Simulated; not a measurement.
### Question
C (graphite, space group No. 194) is relaxed with plane-wave PAW r²SCAN. What lattice parameters of the conventional cell result?

### Answer
a = 2.456 Å, c = 7.079 Å.

### Question
Is it a metal or does it have a gap at this level?

### Answer
No gap at this level.

Measured, for comparison: c (Å) 6.670 [0 K or low temperature; as given in Kristian Berland, Øyvind Borck, Per Hyldgaard, Computer Physics Communications (2010), arXiv:1007.3305] against 7.079. The calculation is for a static lattice.

Space group P6_3/mmc (graphite). Symmetry was held in the r²SCAN relaxation. A crystal of weakly bound layers computed without a dispersion correction: the cell and the soft elastic constants depend strongly on that.

Potentials: the earlier of the program's two PAW sets. The files were generated under PBE; for other functionals the program regenerates the frozen cores, and for LDA and PBEsol the local potential too.
